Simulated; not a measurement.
**BNH (doublet): PBE, r2SCAN, PBE0, B3LYP, wB97M-V, HSE06, B2PLYP, RPA-PBE over vertical spin and charge gaps, cc-pVTZ**

How well do these functionals follow the top wave-function level for BNH (doublet) over vertical spin and charge gaps?

Computed with an electronic-structure code, Gaussian basis. Level: cc-pVTZ, all electrons in the functionals, frozen cores in the correlation of double hybrids and RPA.

To be run: PBE, r2SCAN, PBE0, B3LYP, wB97M-V, HSE06, B2PLYP, RPA-PBE, at charge 0, doublet; charge 0, quartet; charge 1, singlet; charge 1, triplet (not every functional at every point).

5 further runs of the same task are left out: 2 for a known fault of the program, 3 set aside as unsound or not needed.

### 1 The system

The geometry is a PBE0/def2-TZVP stationary point (not a proven minimum).

3 atoms, charge 0, spin multiplicity 2.

Atoms are counted from 1 here; the program's logs count them from 0.

Bond lengths: B1–N2 1.234 Å, N2–H3 0.993 Å. Angles: B1–N2–H3 180.0°.

No dispersion term is added; wB97M-V holds VV10 nonlocal correlation. B3LYP takes the VWN-RPA correlation. HSE06 is the plane-wave form.

The geometry shown and the zero of energy belong to the point charge 0, doublet. The yardstick, UCCSDT(Q), and other wave-function levels (R restricted, U unrestricted, valence and pair active spaces) come from earlier runs.

### 2 PBE, charge 0, doublet

File in.yaml:

```yaml
crystal:
  periodic: [false, false, false]
  atoms:
    - {symbol: B, position_ang: [0.000000, 0.000000, 1.153245]}
    - {symbol: N, position_ang: [0.000000, 0.000000, -0.080303]}
    - {symbol: H, position_ang: [0.000000, 0.000000, -1.072942]}
basis:
  gaussian: {orbitals: cc-pVTZ}
magnetization: {spin_polarized: true, initial_magnetization: 1}
hamiltonian: {xc: {name: PBE}}
output: {orbitals: {seedname: orbitals}}
```

The run is started by

```bash
$ dft run in.yaml --threads 1 --pin off --events-out ev --progress --plain --max-ram 2816MiB --backend cpu
```

Log:

```text
Functional definition: PBE
  name "PBE"
  cite "Perdew, Burke & Ernzerhof, Phys. Rev. Lett. 77, 3865 (1996) doi:10.1103/PhysRevLett.77.3865"
  parent pbe
  parameter kappa = 0.804
  parameter beta = 0.06672455060314922
  exchange = pbe_x(kappa = kappa, mu = beta*pi^2/3)
  correlation = pbe_c(beta = beta)
447 factors; their error is unknown
mean field evaluation 1: about -2167.4841 eV, gradient 5.3e1 eV
mean field evaluation 2: about -2108.0032 eV, gradient 9.9e1 eV
mean field evaluation 4: about -2177.5294 eV, gradient 9.5e0 eV
mean field evaluation 8: about -2177.9706 eV, gradient 6.8e-2 eV
mean field -2177.97062344 eV, -80.0389441300 hartree, gradient 8.7e-5 eV, S^2 0.765272; 0 other end points of the search recorded, 0 dependent functions left out
reference -2177.97065319 eV, -80.0389452231 hartree; 7, 6 occupied and 67, 68 virtual orbitals, 447 factors
Total energy: -2177.97065319 eV, -80.0389452231 hartree
```

Wall time 0.64 s (1 thread of AMD EPYC 7R13, shared host).

From the report: ⟨S²⟩ of the determinant 0.765 (pure doublet: 0.75).

### 3 PBE, charge 0, quartet

in.yaml: that of step 2 with these lines changed.

```diff
@@ -8,3 +8,3 @@
   gaussian: {orbitals: cc-pVTZ}
-magnetization: {spin_polarized: true, initial_magnetization: 1}
+magnetization: {spin_polarized: true, initial_magnetization: 3}
 hamiltonian: {xc: {name: PBE}}
```

Launched as before.

Log, cut to the lines that bear on the results:

```text
Functional definition: PBE
  name "PBE"
  cite "Perdew, Burke & Ernzerhof, Phys. Rev. Lett. 77, 3865 (1996) doi:10.1103/PhysRevLett.77.3865"
  parent pbe
[...]
447 factors; their error is unknown
[...]
mean field -2171.92448950 eV, -79.8167528058 hartree, gradient 4.7e-6 eV, S^2 3.755089; 9 other end points of the search recorded, 0 dependent functions left out
reference -2171.92452206 eV, -79.8167540025 hartree; 8, 5 occupied and 66, 69 virtual orbitals, 447 factors
Total energy: -2171.92452206 eV, -79.8167540025 hartree
```

It took 3.6 s on 1 thread of AMD EPYC 7R13, shared host.

From the report: ⟨S²⟩ of the determinant 3.755 (pure quartet: 3.75).

From charge 0, doublet: +583.4 kJ/mol.

### 4 PBE, charge 1, singlet

in.yaml: that of step 3 with these lines changed.

```diff
@@ -8,3 +8,4 @@
   gaussian: {orbitals: cc-pVTZ}
-magnetization: {spin_polarized: true, initial_magnetization: 3}
+total_charge: 1
+magnetization: {spin_polarized: true, initial_magnetization: 0}
 hamiltonian: {xc: {name: PBE}}
```

Launched as before.

Log, cut to the lines that bear on the results:

```text
Functional definition: PBE
  name "PBE"
  cite "Perdew, Burke & Ernzerhof, Phys. Rev. Lett. 77, 3865 (1996) doi:10.1103/PhysRevLett.77.3865"
  parent pbe
[...]
447 factors; their error is unknown
[...]
mean field -2166.34560158 eV, -79.6117324563 hartree, gradient 1.1e-5 eV, S^2 0.599801; 16 other end points of the search recorded, 0 dependent functions left out
reference -2166.34563180 eV, -79.6117335667 hartree; 6, 6 occupied and 68, 68 virtual orbitals, 447 factors
Total energy: -2166.34563180 eV, -79.6117335667 hartree
```

Run time: 5.5 s. Hardware: 1 thread of AMD EPYC 7R13, shared host.

From the report: ⟨S²⟩ of the determinant 0.600 (pure singlet: 0.00). The determinant is far from a pure spin state, so its energy mixes those of several spin states (harmless only where they are near-degenerate, as at dissociation).

From charge 0, doublet: +1121.6 kJ/mol.

### 5 PBE, charge 1, triplet

in.yaml: that of step 4 with these lines changed.

```diff
@@ -9,3 +9,3 @@
 total_charge: 1
-magnetization: {spin_polarized: true, initial_magnetization: 0}
+magnetization: {spin_polarized: true, initial_magnetization: 2}
 hamiltonian: {xc: {name: PBE}}
```

Launched as before.

Log, cut to the lines that bear on the results:

```text
Functional definition: PBE
  name "PBE"
  cite "Perdew, Burke & Ernzerhof, Phys. Rev. Lett. 77, 3865 (1996) doi:10.1103/PhysRevLett.77.3865"
  parent pbe
[...]
447 factors; their error is unknown
[...]
mean field -2166.30103379 eV, -79.6100946201 hartree, gradient 4.9e-5 eV, S^2 2.003986; 1 other end points of the search recorded, 0 dependent functions left out
reference -2166.30106399 eV, -79.6100957301 hartree; 7, 5 occupied and 67, 69 virtual orbitals, 447 factors
Total energy: -2166.30106399 eV, -79.6100957301 hartree
```

It took 0.97 s on 1 thread of AMD EPYC 7R13, shared host.

From the report: ⟨S²⟩ of the determinant 2.004 (pure triplet: 2.00).

From charge 0, doublet: +1125.9 kJ/mol.

### 6 r2SCAN, charge 0, doublet

File in.yaml:

```yaml
crystal:
  periodic: [false, false, false]
  atoms:
    - {symbol: B, position_ang: [0.000000, 0.000000, 1.153245]}
    - {symbol: N, position_ang: [0.000000, 0.000000, -0.080303]}
    - {symbol: H, position_ang: [0.000000, 0.000000, -1.072942]}
basis:
  gaussian: {orbitals: cc-pVTZ}
magnetization: {spin_polarized: true, initial_magnetization: 1}
hamiltonian: {xc: {name: r2SCAN}}
output: {forces: true}
```

The command is unchanged.

Log:

```text
Functional definition: r2SCAN
  name "r2SCAN"
  cite "Furness, Kaplan, Ning, Perdew & Sun, J. Phys. Chem. Lett. 11, 8208 (2020) doi:10.1021/acs.jpclett.0c02405"
  cite "Furness, Kaplan, Ning, Perdew & Sun, J. Phys. Chem. Lett. 11, 9248 (2020) doi:10.1021/acs.jpclett.0c03077"
  parent r2scan
  parameter k0 = 0.174
  parameter k1 = 0.065
  parameter a1 = 4.9479
  exchange = r2scan_x(k0 = k0, k1 = k1, a1 = a1)
  correlation = r2scan_c
447 factors; their error is unknown
mean field evaluation 1: about -2170.5984 eV, gradient 4.9e1 eV
mean field evaluation 2: about -2120.8119 eV, gradient 9.2e1 eV
mean field evaluation 4: about -2179.4170 eV, gradient 6.9e0 eV
mean field evaluation 8: about -2179.6404 eV, gradient 9.3e-2 eV
mean field evaluation 16: about -2179.6404 eV, gradient 3.0e-5 eV
mean field -2179.64043103 eV, -80.1003084271 hartree, gradient 2.9e-5 eV, S^2 0.777598; 0 other end points of the search recorded, 0 dependent functions left out
the calculation of the forces begins
reference -2179.64044150 eV, -80.1003088117 hartree; 7, 6 occupied and 67, 68 virtual orbitals, 447 factors
Total energy: -2179.64044150 eV, -80.1003088117 hartree
Atom 0 at     0.000000     0.000000     1.153245 Å, force    -0.000000     0.000000     0.416446 eV/Å
Atom 1 at     0.000000     0.000000    -0.080303 Å, force     0.000000    -0.000000    -0.436667 eV/Å
Atom 2 at     0.000000     0.000000    -1.072942 Å, force    -0.000000     0.000000     0.020220 eV/Å
Dipole moment:     0.000000     0.000000    -0.084774 e Å
```

Wall time 1.4 s (1 thread of AMD EPYC 7R13, shared host).

From the report: ⟨S²⟩ of the determinant 0.778 (pure doublet: 0.75).

### 7 r2SCAN, charge 0, quartet

in.yaml: that of step 6 with these lines changed.

```diff
@@ -8,3 +8,3 @@
   gaussian: {orbitals: cc-pVTZ}
-magnetization: {spin_polarized: true, initial_magnetization: 1}
+magnetization: {spin_polarized: true, initial_magnetization: 3}
 hamiltonian: {xc: {name: r2SCAN}}
```

Same command.

Log:

```text
Functional definition: r2SCAN
  name "r2SCAN"
  cite "Furness, Kaplan, Ning, Perdew & Sun, J. Phys. Chem. Lett. 11, 8208 (2020) doi:10.1021/acs.jpclett.0c02405"
  cite "Furness, Kaplan, Ning, Perdew & Sun, J. Phys. Chem. Lett. 11, 9248 (2020) doi:10.1021/acs.jpclett.0c03077"
  parent r2scan
  parameter k0 = 0.174
  parameter k1 = 0.065
  parameter a1 = 4.9479
  exchange = r2scan_x(k0 = k0, k1 = k1, a1 = a1)
  correlation = r2scan_c
447 factors; their error is unknown
mean field evaluation 1: about -2169.6759 eV, gradient 3.1e1 eV
mean field evaluation 2: about -2166.7007 eV, gradient 4.0e1 eV
mean field evaluation 4: about -2173.8561 eV, gradient 2.5e0 eV
mean field evaluation 8: about -2173.8819 eV, gradient 2.3e-2 eV
mean field evaluation 16: about -2169.6759 eV, gradient 3.1e1 eV
mean field evaluation 32: about -2173.3684 eV, gradient 9.6e-1 eV
mean field -2173.88189308 eV, -79.8886860605 hartree, gradient 3.5e-5 eV, S^2 3.757822; 3 other end points of the search recorded, 0 dependent functions left out
the calculation of the forces begins
reference -2173.88190405 eV, -79.8886864637 hartree; 8, 5 occupied and 66, 69 virtual orbitals, 447 factors
Total energy: -2173.88190405 eV, -79.8886864637 hartree
Atom 0 at     0.000000     0.000000     1.153245 Å, force     0.000000     0.000000    12.187027 eV/Å
Atom 1 at     0.000000     0.000000    -0.080303 Å, force     0.000000    -0.000000   -12.051896 eV/Å
Atom 2 at     0.000000     0.000000    -1.072942 Å, force    -0.000000     0.000000    -0.135131 eV/Å
Dipole moment:     0.000000     0.000000    -0.574757 e Å
```

Wall time 2.8 s (1 thread of AMD EPYC 7R13, shared host).

From the report: ⟨S²⟩ of the determinant 3.758 (pure quartet: 3.75).

From charge 0, doublet: +555.6 kJ/mol.

### 8 r2SCAN, charge 1, singlet

in.yaml: that of step 7 with these lines changed.

```diff
@@ -8,4 +8,4 @@
   gaussian: {orbitals: cc-pVTZ}
-magnetization: {spin_polarized: true, initial_magnetization: 3}
+total_charge: 1
+magnetization: {spin_polarized: true, initial_magnetization: 0}
 hamiltonian: {xc: {name: r2SCAN}}
-output: {forces: true}
```

Launched as before.

Log, cut to the lines that bear on the results:

```text
Functional definition: r2SCAN
  name "r2SCAN"
  cite "Furness, Kaplan, Ning, Perdew & Sun, J. Phys. Chem. Lett. 11, 8208 (2020) doi:10.1021/acs.jpclett.0c02405"
  cite "Furness, Kaplan, Ning, Perdew & Sun, J. Phys. Chem. Lett. 11, 9248 (2020) doi:10.1021/acs.jpclett.0c03077"
  parent r2scan
[...]
447 factors; their error is unknown
[...]
mean field -2168.02998583 eV, -79.6736324356 hartree, gradient 9.2e-7 eV, S^2 1.020594; 13 other end points of the search recorded, 0 dependent functions left out
reference -2168.02999575 eV, -79.6736328004 hartree; 6, 6 occupied and 68, 68 virtual orbitals, 447 factors
Total energy: -2168.02999575 eV, -79.6736328004 hartree
```

It took 14 s on 1 thread of AMD EPYC 7R13, shared host.

From the report: ⟨S²⟩ of the determinant 1.021 (pure singlet: 0.00). The determinant is far from a pure spin state, so its energy mixes those of several spin states (harmless only where they are near-degenerate, as at dissociation).

From charge 0, doublet: +1120.2 kJ/mol.

### 9 r2SCAN, charge 1, triplet

in.yaml: that of step 8 with these lines changed.

```diff
@@ -9,3 +9,3 @@
 total_charge: 1
-magnetization: {spin_polarized: true, initial_magnetization: 0}
+magnetization: {spin_polarized: true, initial_magnetization: 2}
 hamiltonian: {xc: {name: r2SCAN}}
```

The command is unchanged.

Log, cut to the lines that bear on the results:

```text
Functional definition: r2SCAN
  name "r2SCAN"
  cite "Furness, Kaplan, Ning, Perdew & Sun, J. Phys. Chem. Lett. 11, 8208 (2020) doi:10.1021/acs.jpclett.0c02405"
  cite "Furness, Kaplan, Ning, Perdew & Sun, J. Phys. Chem. Lett. 11, 9248 (2020) doi:10.1021/acs.jpclett.0c03077"
  parent r2scan
[...]
447 factors; their error is unknown
[...]
mean field -2168.18749295 eV, -79.6794207155 hartree, gradient 2.5e-5 eV, S^2 2.007081; 1 other end points of the search recorded, 0 dependent functions left out
reference -2168.18750296 eV, -79.6794210835 hartree; 7, 5 occupied and 67, 69 virtual orbitals, 447 factors
Total energy: -2168.18750296 eV, -79.6794210835 hartree
```

Wall time 1.8 s (1 thread of AMD EPYC 7R13, shared host).

From the report: ⟨S²⟩ of the determinant 2.007 (pure triplet: 2.00).

From charge 0, doublet: +1105.0 kJ/mol.

### 10 PBE0, charge 0, doublet

in.yaml: that of step 9 with these lines changed.

```diff
@@ -8,4 +8,4 @@
   gaussian: {orbitals: cc-pVTZ}
-total_charge: 1
-magnetization: {spin_polarized: true, initial_magnetization: 2}
-hamiltonian: {xc: {name: r2SCAN}}
+magnetization: {spin_polarized: true, initial_magnetization: 1}
+hamiltonian: {xc: {name: PBE0}}
+output: {forces: true, orbitals: {seedname: orbitals}}
```

The command is unchanged.

Log, cut to the lines that bear on the results:

```text
Functional definition: PBE0
  name "PBE0"
  cite "Adamo & Barone, J. Chem. Phys. 110, 6158 (1999) doi:10.1063/1.478522"
  cite "Perdew, Burke & Ernzerhof, Phys. Rev. Lett. 77, 3865 (1996) doi:10.1103/PhysRevLett.77.3865"
  parent pbe
[...]
450 factors; their error is unknown
[...]
mean field -2178.08097231 eV, -80.0429993762 hartree, gradient 1.5e-5 eV, S^2 0.768980; 0 other end points of the search recorded, 0 dependent functions left out
[...]
reference -2178.08099414 eV, -80.0430001785 hartree; 7, 6 occupied and 67, 68 virtual orbitals, 450 factors
Total energy: -2178.08099414 eV, -80.0430001785 hartree
Atom 0 at     0.000000     0.000000     1.153245 Å, force    -0.000000     0.000000     0.086657 eV/Å
Atom 1 at     0.000000     0.000000    -0.080303 Å, force     0.000000    -0.000000    -0.124959 eV/Å
Atom 2 at     0.000000     0.000000    -1.072942 Å, force    -0.000000     0.000000     0.038302 eV/Å
Dipole moment:     0.000000     0.000000    -0.080726 e Å
```

It took 0.89 s on 1 thread of AMD EPYC 7R13, shared host.

From the report: ⟨S²⟩ of the determinant 0.769 (pure doublet: 0.75).

The fields below are evaluated on a grid from the run's orbitals.

Frontier orbitals at PBE0/cc-pVTZ (alpha spin), with the share of their density that lies nearest to each atom:

```csv
orbital,energy (eV),lies on
HOMO-1,-8.72,N2 59 %; B1 34 %; H3 7 %
HOMO,-8.72,N2 59 %; B1 34 %; H3 7 %
LUMO,0.53,B1 70 %; N2 23 %; H3 6 %
```

ELF in a plane through or near 3 of the atoms.

Ten even steps from '0' (0.00) to '9' (0.99):
```
0000000000000000000000000000
0000000000000000000000000000
0000000000001111111110000000
0000000000012333322222110000
0000000000113444433334320000
0000000011234566544566653000
0000000134456777755678876200
0000001467777888754689987410
0000003799986568621389998510
0000004899994217557289998620
0000004899994317558289998620
0000003799986568610389998510
0000001467777888753689987410
0000000134456777755678875200
0000000011234566544566653000
0000000000113444433334320000
0000000000012333322222110000
0000000000001111111110000000
0000000000000000000000000000
0000000000000000000000000000
```
The map spans 7.5 Å across and 5.2 Å up, centred on the molecule. Atoms in the plane (x, y in Å): B1 (1.2, 0.0), N2 (-0.1, 0.0), H3 (-1.1, 0.0).

On the surface of density 0.002 e/bohr³ the electrostatic potential runs from -0.74 V near N2 to 2.06 V near H3.

The spin density lies nearest to B1 88 %; N2 10 % (beta excess).

### 11 PBE0, charge 0, quartet

in.yaml: that of step 10 with these lines changed.

```diff
@@ -8,3 +8,3 @@
   gaussian: {orbitals: cc-pVTZ}
-magnetization: {spin_polarized: true, initial_magnetization: 1}
+magnetization: {spin_polarized: true, initial_magnetization: 3}
 hamiltonian: {xc: {name: PBE0}}
```

The command is unchanged.

Log, cut to the lines that bear on the results:

```text
Functional definition: PBE0
  name "PBE0"
  cite "Adamo & Barone, J. Chem. Phys. 110, 6158 (1999) doi:10.1063/1.478522"
  cite "Perdew, Burke & Ernzerhof, Phys. Rev. Lett. 77, 3865 (1996) doi:10.1103/PhysRevLett.77.3865"
  parent pbe
[...]
450 factors; their error is unknown
[...]
mean field -2172.27306950 eV, -79.8295628844 hartree, gradient 4.5e-6 eV, S^2 3.755476; 4 other end points of the search recorded, 0 dependent functions left out
[...]
reference -2172.27309189 eV, -79.8295637073 hartree; 8, 5 occupied and 66, 69 virtual orbitals, 450 factors
Total energy: -2172.27309189 eV, -79.8295637073 hartree
Atom 0 at     0.000000     0.000000     1.153245 Å, force    -0.000000     0.000000    11.880460 eV/Å
Atom 1 at     0.000000     0.000000    -0.080303 Å, force     0.000000    -0.000000   -11.761355 eV/Å
Atom 2 at     0.000000     0.000000    -1.072942 Å, force    -0.000000     0.000000    -0.119105 eV/Å
Dipole moment:    -0.000000     0.000000    -0.574830 e Å
```

It took 2.6 s on 1 thread of AMD EPYC 7R13, shared host.

From the report: ⟨S²⟩ of the determinant 3.755 (pure quartet: 3.75).

From charge 0, doublet: +560.4 kJ/mol.

### 12 PBE0, charge 1, singlet

in.yaml: that of step 11 with these lines changed.

```diff
@@ -8,4 +8,5 @@
   gaussian: {orbitals: cc-pVTZ}
-magnetization: {spin_polarized: true, initial_magnetization: 3}
+total_charge: 1
+magnetization: {spin_polarized: true, initial_magnetization: 0}
 hamiltonian: {xc: {name: PBE0}}
-output: {forces: true, orbitals: {seedname: orbitals}}
+output: {orbitals: {seedname: orbitals}}
```

Launched as before.

Log, cut to the lines that bear on the results:

```text
Functional definition: PBE0
  name "PBE0"
  cite "Adamo & Barone, J. Chem. Phys. 110, 6158 (1999) doi:10.1063/1.478522"
  cite "Perdew, Burke & Ernzerhof, Phys. Rev. Lett. 77, 3865 (1996) doi:10.1103/PhysRevLett.77.3865"
  parent pbe
[...]
450 factors; their error is unknown
[...]
mean field -2166.46193507 eV, -79.6160076332 hartree, gradient 6.7e-6 eV, S^2 1.014086; 5 other end points of the search recorded, 0 dependent functions left out
reference -2166.46195724 eV, -79.6160084479 hartree; 6, 6 occupied and 68, 68 virtual orbitals, 450 factors
Total energy: -2166.46195724 eV, -79.6160084479 hartree
```

Run time: 3.6 s. Hardware: 1 thread of AMD EPYC 7R13, shared host.

From the report: ⟨S²⟩ of the determinant 1.014 (pure singlet: 0.00). The determinant is far from a pure spin state, so its energy mixes those of several spin states (harmless only where they are near-degenerate, as at dissociation).

From charge 0, doublet: +1121.1 kJ/mol.

### 13 PBE0, charge 1, triplet

in.yaml: that of step 12 with these lines changed.

```diff
@@ -9,3 +9,3 @@
 total_charge: 1
-magnetization: {spin_polarized: true, initial_magnetization: 0}
+magnetization: {spin_polarized: true, initial_magnetization: 2}
 hamiltonian: {xc: {name: PBE0}}
```

Launched as before.

Log, cut to the lines that bear on the results:

```text
Functional definition: PBE0
  name "PBE0"
  cite "Adamo & Barone, J. Chem. Phys. 110, 6158 (1999) doi:10.1063/1.478522"
  cite "Perdew, Burke & Ernzerhof, Phys. Rev. Lett. 77, 3865 (1996) doi:10.1103/PhysRevLett.77.3865"
  parent pbe
[...]
450 factors; their error is unknown
[...]
mean field -2166.60537220 eV, -79.6212788505 hartree, gradient 2.0e-5 eV, S^2 2.004232; 0 other end points of the search recorded, 0 dependent functions left out
reference -2166.60539457 eV, -79.6212796725 hartree; 7, 5 occupied and 67, 69 virtual orbitals, 450 factors
Total energy: -2166.60539457 eV, -79.6212796725 hartree
```

Wall time 0.91 s (1 thread of AMD EPYC 7R13, shared host).

From the report: ⟨S²⟩ of the determinant 2.004 (pure triplet: 2.00).

From charge 0, doublet: +1107.2 kJ/mol.

### 14 B3LYP, charge 0, doublet

in.yaml: that of step 13 with these lines changed.

```diff
@@ -8,5 +8,3 @@
   gaussian: {orbitals: cc-pVTZ}
-total_charge: 1
-magnetization: {spin_polarized: true, initial_magnetization: 2}
-hamiltonian: {xc: {name: PBE0}}
-output: {orbitals: {seedname: orbitals}}
+magnetization: {spin_polarized: true, initial_magnetization: 1}
+hamiltonian: {xc: {name: B3LYP}}
```

Same command.

Log, cut to the lines that bear on the results:

```text
Functional definition: B3LYP
  name "B3LYP"
  cite "Stephens, Devlin, Chabalowski & Frisch, J. Phys. Chem. 98, 11623 (1994) doi:10.1021/j100096a001"
  cite "Becke, Phys. Rev. A 38, 3098 (1988) doi:10.1103/PhysRevA.38.3098"
  cite "Lee, Yang & Parr, Phys. Rev. B 37, 785 (1988) doi:10.1103/PhysRevB.37.785"
  cite "Vosko, Wilk & Nusair, Can. J. Phys. 58, 1200 (1980) doi:10.1139/p80-159"
[...]
447 factors; their error is unknown
[...]
mean field -2181.01303916 eV, -80.1507508455 hartree, gradient 7.6e-5 eV, S^2 0.760766; 0 other end points of the search recorded, 0 dependent functions left out
reference -2181.01321809 eV, -80.1507574210 hartree; 7, 6 occupied and 67, 68 virtual orbitals, 447 factors
Total energy: -2181.01321809 eV, -80.1507574210 hartree
```

It took 0.85 s on 1 thread of AMD EPYC 7R13, shared host.

From the report: ⟨S²⟩ of the determinant 0.761 (pure doublet: 0.75).

### 15 B3LYP, charge 0, quartet

in.yaml: that of step 14 with these lines changed.

```diff
@@ -8,3 +8,3 @@
   gaussian: {orbitals: cc-pVTZ}
-magnetization: {spin_polarized: true, initial_magnetization: 1}
+magnetization: {spin_polarized: true, initial_magnetization: 3}
 hamiltonian: {xc: {name: B3LYP}}
```

Launched as before.

Log, cut to the lines that bear on the results:

```text
Functional definition: B3LYP
  name "B3LYP"
  cite "Stephens, Devlin, Chabalowski & Frisch, J. Phys. Chem. 98, 11623 (1994) doi:10.1021/j100096a001"
  cite "Becke, Phys. Rev. A 38, 3098 (1988) doi:10.1103/PhysRevA.38.3098"
  cite "Lee, Yang & Parr, Phys. Rev. B 37, 785 (1988) doi:10.1103/PhysRevB.37.785"
  cite "Vosko, Wilk & Nusair, Can. J. Phys. 58, 1200 (1980) doi:10.1139/p80-159"
[...]
447 factors; their error is unknown
[...]
mean field -2175.00095956 eV, -79.9298109952 hartree, gradient 1.1e-5 eV, S^2 3.753625; 4 other end points of the search recorded, 0 dependent functions left out
reference -2175.00113043 eV, -79.9298172748 hartree; 8, 5 occupied and 66, 69 virtual orbitals, 447 factors
Total energy: -2175.00113043 eV, -79.9298172748 hartree
```

Run time: 3.2 s. Hardware: 1 thread of AMD EPYC 7R13, shared host.

From the report: ⟨S²⟩ of the determinant 3.754 (pure quartet: 3.75).

From charge 0, doublet: +580.1 kJ/mol.

(Part 1 of 3 ends here.)
